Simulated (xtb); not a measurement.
Job for xtb: GFN2-xTB on CH3F (SMILES CF).

```
$ xtb mol.xyz --gfn 2 --sp --chrg 0 --uhf 0
5

C     -0.23193803     0.52333371     0.46189493
F      1.06119503     0.13771344     0.82245860
H     -0.80462488     0.70245050     1.37047248
H     -0.16614723     1.43274568    -0.13618579
H     -0.68070591    -0.28023883    -0.12286077
```

The head of its log:

```
[...]
           -------------------------------------------------
          |                Calculation Setup                |
           -------------------------------------------------



           -------------------------------------------------
          |                 G F N 2 - x T B                 |
           -------------------------------------------------

        Reference                      10.1021/acs.jctc.8b01176
      * Hamiltonian:
        H0-scaling (s, p, d)           1.850000    2.230000    2.230000
        zeta-weighting                 0.500000
      * Dispersion:
        s8                             2.700000
        a1                             0.520000
        a2                             5.000000
        s9                             5.000000
      * Repulsion:
        kExp                           1.500000    1.000000
        rExp                           1.000000
      * Coulomb:
        alpha                          2.000000
        third order                    shell-resolved
        anisotropic                    true
        a3                             3.000000
        a5                             4.000000
        cn-shift                       1.200000
        cn-exp                         4.000000
        max-rad                        5.000000


          ...................................................
          :                      SETUP                      :
          :.................................................:
          :  # basis functions                  11          :
          :  # atomic orbitals                  11          :
          :  # shells                            7          :
          :  # electrons                        14          :
          :  max. iterations                   250          :
          :  Hamiltonian                  GFN2-xTB          :
          :  restarted?                      false          :
          :  GBSA solvation                  false          :
          :  PC potential                    false          :
          :  electronic temp.          300.0000000     K    :
          :  accuracy                    1.0000000          :
          :  -> integral cutoff          0.2500000E+02      :
          :  -> integral neglect         0.1000000E-07      :
          :  -> SCF convergence          0.1000000E-05 Eh   :
          :  -> wf. convergence          0.1000000E-03 e    :
          :  Broyden damping             0.4000000          :
          :  net charge                          0          :
          :  unpaired electrons                  0          :
          ...................................................

 iter      E             dE          RMSdq      gap      omega  full diag
   1     -8.4316490 -0.843165E+01  0.456E+00   13.46       0.0  T
   2     -8.4494978 -0.178488E-01  0.226E+00   12.81       1.0  T
```

### Question
Predict the final total energy.

### Answer
-8.3926 hartree.
